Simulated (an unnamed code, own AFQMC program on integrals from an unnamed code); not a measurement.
**BSiC (doublet): quantum Monte Carlo beside coupled cluster at angle B1–C2–Si3 = 159.7°, cc-pVDZ**

How near does AFQMC come to the top of the ladder for BSiC (doublet)?

Method: cc-pVDZ, frozen cores; program: unnamed code, Gaussian basis, and an in-house AFQMC program on its integrals; all values are calculated.

To be run: PBE (unrestricted); r2SCAN (unrestricted); PBE0 (unrestricted); B3LYP (unrestricted); wB97M-V (unrestricted); B2PLYP (unrestricted); CCSD(T) on UHF; CCSDT(Q) on UHF; Phaseless AFQMC, CISD trial on UHF; CCSD(T) on ROHF; CCSDT(Q) on ROHF; Phaseless AFQMC, CISD trial on ROHF.

5 further runs of the same task are left out: 5 that didn't finish. Runs told in other sessions of the task aren't counted.

## (1) What is computed

The geometry derives from a PBE0/def2-TZVP stationary point (not a proven minimum). One angle is set to the value named; bond lengths are kept.

3 atoms, charge 0, spin multiplicity 2.

Atoms are counted from 1 here; the program's logs count them from 0.

Bond lengths: B1–C2 1.370 Å, C2–Si3 1.676 Å. Angles: B1–C2–Si3 159.7°.

Coordinates:

```xyz
3

B     0.0625    0.0000   -1.4491
C    -0.1790    0.0000   -0.1005
Si    0.1165    0.0000    1.5496
```

## (2) PBE (unrestricted)

Input file in.yaml:

```yaml
crystal:
  periodic: [false, false, false]
  atoms:
    - {symbol: B, position_ang: [0.062478, 0.000000, -1.449094]}
    - {symbol: C, position_ang: [-0.178951, 0.000000, -0.100535]}
    - {symbol: Si, position_ang: [0.116474, 0.000000, 1.549629]}
basis:
  gaussian: {orbitals: cc-pVDZ}
magnetization: {spin_polarized: true, initial_magnetization: 1}
hamiltonian: {xc: {name: PBE}}
output: {orbitals: {seedname: orbitals}}
```

Started as:

```sh
$ dft run in.yaml --threads 1 --pin off --events-out ev --progress --plain --max-ram 1382MiB
```

The log of the run:

```text
Functional definition: PBE
  name "PBE"
  cite "Perdew, Burke & Ernzerhof, Phys. Rev. Lett. 77, 3865 (1996) doi:10.1103/PhysRevLett.77.3865"
  parent pbe
  parameter kappa = 0.804
  parameter beta = 0.06672455060314922
  exchange = pbe_x(kappa = kappa, mu = beta*pi^2/3)
  correlation = pbe_c(beta = beta)
572 factors; their error is unknown
mean field evaluation 1: about -9565.1169 eV, gradient 5.0e1 eV
mean field evaluation 2: about -9479.5103 eV, gradient 9.3e1 eV
mean field evaluation 4: about -9573.8890 eV, gradient 2.4e1 eV
mean field evaluation 8: about -9579.1494 eV, gradient 1.3e-1 eV
mean field evaluation 16: about -9579.1307 eV, gradient 4.0e-4 eV
mean field -9579.13065439 eV, -352.0265585810 hartree, gradient 5.3e-6 eV, S^2 0.774822; 0 other end points of the search recorded, 0 dependent functions left out
reference -9579.13068412 eV, -352.0265596734 hartree; 13, 12 occupied and 33, 34 virtual orbitals, 572 factors
Total energy: -9579.13068412 eV, -352.0265596734 hartree
```

Run time: 0.72 s. Hardware: 1 thread of Intel Xeon 6975P-C (Granite Rapids), shared host.

From the report: ⟨S²⟩ of the determinant 0.775 (pure doublet: 0.75).

## (3) r2SCAN (unrestricted)

Edit in.yaml of step 2 so:

```diff
@@ -9,3 +9,2 @@
 magnetization: {spin_polarized: true, initial_magnetization: 1}
-hamiltonian: {xc: {name: PBE}}
-output: {orbitals: {seedname: orbitals}}
+hamiltonian: {xc: {name: r2SCAN}}
```

Launched as before.

The log of the run:

```text
Functional definition: r2SCAN
  name "r2SCAN"
  cite "Furness, Kaplan, Ning, Perdew & Sun, J. Phys. Chem. Lett. 11, 8208 (2020) doi:10.1021/acs.jpclett.0c02405"
  cite "Furness, Kaplan, Ning, Perdew & Sun, J. Phys. Chem. Lett. 11, 9248 (2020) doi:10.1021/acs.jpclett.0c03077"
  parent r2scan
  parameter k0 = 0.174
  parameter k1 = 0.065
  parameter a1 = 4.9479
  exchange = r2scan_x(k0 = k0, k1 = k1, a1 = a1)
  correlation = r2scan_c
572 factors; their error is unknown
mean field evaluation 1: about -9571.9981 eV, gradient 4.6e1 eV
mean field evaluation 2: about -9500.2457 eV, gradient 8.8e1 eV
mean field evaluation 4: about -9581.2566 eV, gradient 1.7e1 eV
mean field evaluation 8: about -9583.7740 eV, gradient 1.5e-1 eV
mean field evaluation 16: about -9583.7566 eV, gradient 1.0e-3 eV
mean field -9583.75658038 eV, -352.1965582253 hartree, gradient 1.8e-5 eV, S^2 0.794810; 0 other end points of the search recorded, 0 dependent functions left out
reference -9583.75659008 eV, -352.1965585818 hartree; 13, 12 occupied and 33, 34 virtual orbitals, 572 factors
Total energy: -9583.75659008 eV, -352.1965585818 hartree
```

It took 1.8 s on 1 thread of Intel Xeon 6975P-C (Granite Rapids), shared host.

From the report: ⟨S²⟩ of the determinant 0.795 (pure doublet: 0.75).

## (4) PBE0 (unrestricted)

Edit in.yaml of step 3 so:

```diff
@@ -9,2 +9,3 @@
 magnetization: {spin_polarized: true, initial_magnetization: 1}
-hamiltonian: {xc: {name: r2SCAN}}
+hamiltonian: {xc: {name: PBE0}}
+output: {orbitals: {seedname: orbitals}}
```

Same command.

The log of the run:

```text
Functional definition: PBE0
  name "PBE0"
  cite "Adamo & Barone, J. Chem. Phys. 110, 6158 (1999) doi:10.1063/1.478522"
  cite "Perdew, Burke & Ernzerhof, Phys. Rev. Lett. 77, 3865 (1996) doi:10.1103/PhysRevLett.77.3865"
  parent pbe
  parameter a = 0.25
  parameter kappa = 0.804
  parameter beta = 0.06672455060314922
  exchange = (1 - a)*pbe_x(kappa = kappa, mu = beta*pi^2/3) + a*exact_x
  correlation = pbe_c(beta = beta)
453 factors; integrals over basis functions are off by at most 8.5e-4 eV
mean field evaluation 1: about -9570.0952 eV, gradient 4.2e1 eV
mean field evaluation 2: about -9522.1329 eV, gradient 7.9e1 eV
mean field evaluation 4: about -9578.9139 eV, gradient 1.1e1 eV
mean field evaluation 8: about -9579.8510 eV, gradient 4.8e-1 eV
mean field evaluation 16: about -9579.8606 eV, gradient 3.7e-3 eV
mean field -9579.86058571 eV, -352.0533830621 hartree, gradient 3.8e-5 eV, S^2 0.787235; 0 other end points of the search recorded, 0 dependent functions left out
reference -9579.86060818 eV, -352.0533838877 hartree; 13, 12 occupied and 33, 34 virtual orbitals, 453 factors
Total energy: -9579.86060818 eV, -352.0533838877 hartree
```

Run time: 1.1 s. Hardware: 1 thread of Intel Xeon 6975P-C (Granite Rapids), shared host.

From the report: ⟨S²⟩ of the determinant 0.787 (pure doublet: 0.75).

## (5) B3LYP (unrestricted)

Edit in.yaml of step 4 so:

```diff
@@ -9,3 +9,2 @@
 magnetization: {spin_polarized: true, initial_magnetization: 1}
-hamiltonian: {xc: {name: PBE0}}
-output: {orbitals: {seedname: orbitals}}
+hamiltonian: {xc: {name: B3LYP}}
```

Same command.

The log of the run:

```text
Functional definition: B3LYP
  name "B3LYP"
  cite "Stephens, Devlin, Chabalowski & Frisch, J. Phys. Chem. 98, 11623 (1994) doi:10.1021/j100096a001"
  cite "Becke, Phys. Rev. A 38, 3098 (1988) doi:10.1103/PhysRevA.38.3098"
  cite "Lee, Yang & Parr, Phys. Rev. B 37, 785 (1988) doi:10.1103/PhysRevB.37.785"
  cite "Vosko, Wilk & Nusair, Can. J. Phys. 58, 1200 (1980) doi:10.1139/p80-159"
  parameter a0 = 0.2
  parameter ax = 0.72
  parameter ac = 0.81
  exchange = (1 - a0 - ax)*slater_x + ax*b88_x + a0*exact_x
  correlation = (1 - ac)*vwn_rpa_c + ac*lyp_c
453 factors; integrals over basis functions are off by at most 8.5e-4 eV
mean field evaluation 1: about -9574.7627 eV, gradient 4.6e1 eV
mean field evaluation 2: about -9515.8058 eV, gradient 8.4e1 eV
mean field evaluation 4: about -9584.4906 eV, gradient 1.4e1 eV
mean field evaluation 8: about -9586.1271 eV, gradient 2.5e-1 eV
mean field evaluation 16: about -9586.1291 eV, gradient 1.3e-3 eV
mean field -9586.12908532 eV, -352.2837461739 hartree, gradient 7.3e-5 eV, S^2 0.769566; 0 other end points of the search recorded, 0 dependent functions left out
reference -9586.12928322 eV, -352.2837534467 hartree; 13, 12 occupied and 33, 34 virtual orbitals, 453 factors
Total energy: -9586.12928322 eV, -352.2837534467 hartree
```

It took 1.4 s on 1 thread of Intel Xeon 6975P-C (Granite Rapids), shared host.

From the report: ⟨S²⟩ of the determinant 0.770 (pure doublet: 0.75).

## (6) wB97M-V (unrestricted)

Edit in.yaml of step 5 so:

```diff
@@ -9,2 +9,3 @@
 magnetization: {spin_polarized: true, initial_magnetization: 1}
-hamiltonian: {xc: {name: B3LYP}}
+hamiltonian: {xc: {name: wB97M-V}}
+output: {orbitals: {seedname: orbitals}}
```

The command is unchanged.

The log of the run:

```text
Functional definition: wB97M-V
  name "wB97M-V"
  cite "Mardirossian & Head-Gordon, J. Chem. Phys. 144, 214110 (2016) doi:10.1063/1.4952647"
  cite "Becke, J. Chem. Phys. 107, 8554 (1997) doi:10.1063/1.475007"
  cite "Vydrov & Van Voorhis, J. Chem. Phys. 133, 244103 (2010) doi:10.1063/1.3521275"
  # Of w^i u^j: cxij and so on, Table III.
  parameter omega = 0.3/bohr
  parameter cx = 0.15
  parameter cx01 = 1.007
  parameter cx10 = 0.259
  parameter css00 = 0.443
  parameter css04 = -1.437
  parameter css10 = -4.535
  parameter css20 = -3.390
  parameter css43 = 4.278
  parameter cos00 = 1.000
  parameter cos10 = 1.358
  parameter cos20 = 2.924
  parameter cos21 = -8.812
  parameter cos60 = -1.390
  parameter cos61 = 9.142
  parameter b = 6.0
  parameter c = 0.01
  gx(w, u) = 1 - cx + cx01*u + cx10*w
  gss(w, u) = css00 + css04*u^4 + css10*w + css20*w^2 + css43*w^4*u^3
  gos(w, u) = cos00 + cos10*w + (cos20 + cos21*u)*w^2 + (cos60 + cos61*u)*w^6
  exchange = spin_sum(e_x_unif_sr(omega)*gx(b97_w, b97_u_x)) + cx*exact_x_sr(omega) + exact_x_lr(omega)
  correlation = spin_sum(e_c_pw_mod_same_spin*gss(b97_w, b97_u_same))
      + integral(e_c_pw_mod_opposite_spin*gos(b97_w_opposite, b97_u_opposite)) + vv10(b, c)
453 factors; integrals over basis functions are off by at most 8.5e-4 eV
148 factors; integrals over basis functions are off by at most 1.3e-5 eV
mean field evaluation 1: about -9577.8939 eV, gradient 3.4e1 eV
mean field evaluation 2: about -9573.2365 eV, gradient 4.2e1 eV
mean field evaluation 4: about -9584.2439 eV, gradient 3.0e0 eV
mean field evaluation 8: about -9584.4232 eV, gradient 1.7e-1 eV
mean field evaluation 16: about -9584.4260 eV, gradient 1.1e-3 eV
mean field -9584.42597734 eV, -352.2211581099 hartree, gradient 7.4e-5 eV, S^2 0.782438; 0 other end points of the search recorded, 0 dependent functions left out
reference -9584.42600948 eV, -352.2211592911 hartree; 13, 12 occupied and 33, 34 virtual orbitals, 453 factors
Total energy: -9584.42600948 eV, -352.2211592911 hartree
```

Wall time 2.8 s (1 thread of Intel Xeon 6975P-C (Granite Rapids), shared host).

From the report: ⟨S²⟩ of the determinant 0.782 (pure doublet: 0.75).

## (7) B2PLYP (unrestricted)

Edit in.yaml of step 6 so:

```diff
@@ -9,3 +9,3 @@
 magnetization: {spin_polarized: true, initial_magnetization: 1}
-hamiltonian: {xc: {name: wB97M-V}}
-output: {orbitals: {seedname: orbitals}}
+hamiltonian: {xc: {name: B2PLYP}}
+correlation: {electrons: outside_noble_gas}
```

Same command.

The log of the run:

```text
Functional definition: B2PLYP
  name "B2PLYP"
  cite "Grimme, J. Chem. Phys. 124, 034108 (2006) doi:10.1063/1.2148954"
  cite "Becke, Phys. Rev. A 38, 3098 (1988) doi:10.1103/PhysRevA.38.3098"
  cite "Lee, Yang & Parr, Phys. Rev. B 37, 785 (1988) doi:10.1103/PhysRevB.37.785"
  parameter a = 0.53
  parameter c = 0.27
  exchange = (1 - a)*b88_x + a*exact_x
  correlation = (1 - c)*lyp_c + c*(mp2_os + mp2_ss)
453 factors; integrals over basis functions are off by at most 8.5e-4 eV
mean field evaluation 1: about -9570.7395 eV, gradient 3.5e1 eV
mean field evaluation 2: about -9570.8786 eV, gradient 3.5e1 eV
mean field evaluation 4: about -9576.8511 eV, gradient 1.1e1 eV
mean field evaluation 8: about -9577.9167 eV, gradient 4.5e-1 eV
mean field evaluation 16: about -9577.9285 eV, gradient 5.5e-3 eV
mean field evaluation 32: about -9577.6123 eV, gradient 1.7e0 eV
mean field -9577.92847888 eV, -351.9823794457 hartree, gradient 5.3e-6 eV, S^2 0.796471; 4 other end points of the search recorded, 0 dependent functions left out
7 core orbitals not correlated: weight in the atoms' cores, before any rotation towards them, 1.000 or more for the frozen orbitals, at most 0.000 for the correlated occupied ones
reference -9577.92860413 eV, -351.9823840488 hartree; 6, 5 occupied and 33, 34 virtual orbitals, 453 factors
second order -9.05503782 eV of doubles, -0.00000000 eV of singles
Total energy: -9580.37346435 eV, -352.0722310043 hartree
```

It took 1.6 s on 1 thread of Intel Xeon 6975P-C (Granite Rapids), shared host.

From the report: ⟨S²⟩ of the determinant 0.796 (pure doublet: 0.75).

## (8) CCSD(T) on UHF

Edit in.yaml of step 7 so:

```diff
@@ -9,3 +9,2 @@
 magnetization: {spin_polarized: true, initial_magnetization: 1}
-hamiltonian: {xc: {name: B2PLYP}}
-correlation: {electrons: outside_noble_gas}
+correlation: {method: ccsd_t, electrons: outside_noble_gas, hamiltonian_folder: ham}
```

Launched as before.

The log of the run:

```text
Functional definition: HF
  name "HF"
  cite "Fock, Z. Phys. 61, 126 (1930) doi:10.1007/BF01340294"
  parent pbe
  exchange = exact_x
  correlation = 0
453 factors; integrals over basis functions are off by at most 8.5e-4 eV
mean field evaluation 1: about -9555.4823 eV, gradient 2.3e1 eV
mean field evaluation 2: about -9555.4868 eV, gradient 2.3e1 eV
mean field evaluation 4: about -9559.4236 eV, gradient 3.7e0 eV
mean field evaluation 8: about -9559.9006 eV, gradient 4.9e-1 eV
mean field evaluation 16: about -9559.9523 eV, gradient 3.4e-6 eV
mean field evaluation 32: about -9558.1610 eV, gradient 4.7e-2 eV
mean field evaluation 64: about -9558.0167 eV, gradient 1.1e-6 eV
mean field evaluation 96: about -9558.1617 eV, gradient 1.4e-2 eV
mean field evaluation 128: about -9559.9523 eV, gradient 3.4e-6 eV
mean field evaluation 160: about -9558.1923 eV, gradient 6.4e-1 eV
mean field evaluation 192: about -9558.0163 eV, gradient 1.1e-1 eV
mean field evaluation 224: about -9556.6721 eV, gradient 2.0e0 eV
mean field evaluation 256: about -9557.5082 eV, gradient 4.9e-1 eV
mean field evaluation 288: about -9556.7280 eV, gradient 2.7e0 eV
mean field evaluation 320: about -9557.7499 eV, gradient 1.9e-1 eV
mean field evaluation 352: about -9557.7128 eV, gradient 4.5e-1 eV
mean field evaluation 384: about -9557.6825 eV, gradient 9.3e-1 eV
mean field evaluation 416: about -9556.1492 eV, gradient 8.7e0 eV
mean field evaluation 448: about -9556.7809 eV, gradient 1.6e0 eV
mean field evaluation 480: about -9556.2888 eV, gradient 2.0e-2 eV
mean field evaluation 512: about -9559.0565 eV, gradient 1.4e0 eV
mean field evaluation 544: about -9557.7597 eV, gradient 4.4e-4 eV
mean field evaluation 576: about -9556.7132 eV, gradient 2.3e-2 eV
mean field -9559.95230857 eV, -351.3217673717 hartree, gradient 3.4e-6 eV, S^2 1.008054; 23 other end points of the search recorded, 0 dependent functions left out
determinant -9559.95230857 eV, -351.3217673717 hartree, with singles and doubles -9567.27083022 eV, -351.5907180815 hartree
determinant -9558.16169331 eV, -351.2559634743 hartree, with singles and doubles -9565.28705719 eV, -351.5178157675 hartree
determinant -9558.15954103 eV, -351.2558843795 hartree, with singles and doubles -9565.31618418 eV, -351.5188861645 hartree
determinant -9558.15279682 eV, -351.2556365344 hartree, with singles and doubles -9565.31910097 eV, -351.5189933546 hartree
determinant -9558.09785085 eV, -351.2536173074 hartree, with singles and doubles -9564.31749501 eV, -351.4821850144 hartree
determinant -9558.01673865 eV, -351.2506364888 hartree, with singles and doubles -9564.24938380 eV, -351.4796819736 hartree
determinant -9557.75969314 eV, -351.2411902408 hartree, with singles and doubles -9564.32485411 eV, -351.4824554563 hartree
determinant -9557.61409163 eV, -351.2358394839 hartree, with singles and doubles -9564.18512522 eV, -351.4773205143 hartree
determinant -9557.51051973 eV, -351.2320332869 hartree, with singles and doubles -9564.11240095 eV, -351.4746479467 hartree
determinant -9557.47095018 eV, -351.2305791327 hartree, with singles and doubles -9564.07147007 eV, -351.4731437646 hartree
determinant -9557.31784671 eV, -351.2249526840 hartree, with singles and doubles -9563.97626521 eV, -351.4696450505 hartree
determinant -9556.71739489 eV, -351.2028864864 hartree, with singles and doubles -9563.91128544 eV, -351.4672570881 hartree
determinant -9556.64769540 eV, -351.2003250776 hartree, with singles and doubles -9563.84001830 eV, -351.4646380688 hartree
7 core orbitals not correlated: weight in the atoms' cores, before any rotation towards them, 1.000 or more for the frozen orbitals, at most 0.000 for the correlated occupied ones
reference -9559.95230857 eV, -351.3217673717 hartree; 6, 5 occupied and 33, 34 virtual orbitals, 453 factors
second order -6.63053983 eV of doubles, -0.00000000 eV of singles
cycle   1  -7.31802435 eV  change    5.0e-4 eV  update   3.4e-3
cycle   2  -7.32025996 eV  change   -2.2e-3 eV  update   2.3e-3
cycle   3  -7.31992715 eV  change    3.3e-4 eV  update   1.4e-3
cycle   4  -7.32117776 eV  change   -1.3e-3 eV  update   7.5e-4
cycle   5  -7.32251998 eV  change   -1.3e-3 eV  update   2.6e-4
cycle   6  -7.32296734 eV  change   -4.5e-4 eV  update   1.2e-4
cycle   7  -7.32296383 eV  change    3.5e-6 eV  update   4.9e-5
cycle   8  -7.32295874 eV  change    5.1e-6 eV  update   2.0e-5
cycle   9  -7.32296073 eV  change   -2.0e-6 eV  update   7.2e-6
perturbative correction -0.48085710 eV, -0.0176711723 hartree
Total energy: -9567.75612640 eV, -351.6085523871 hartree
```

Run time: 9 s. Hardware: 1 thread of Intel Xeon 6975P-C (Granite Rapids), shared host.

From the report: ⟨S²⟩ of the determinant 1.008 (pure doublet: 0.75); correlation -7.8038 eV; T1 0.047; largest double amplitude 0.07.

This run also writes the integrals to the folder ham.

(Part 1 of 2 ends here.)
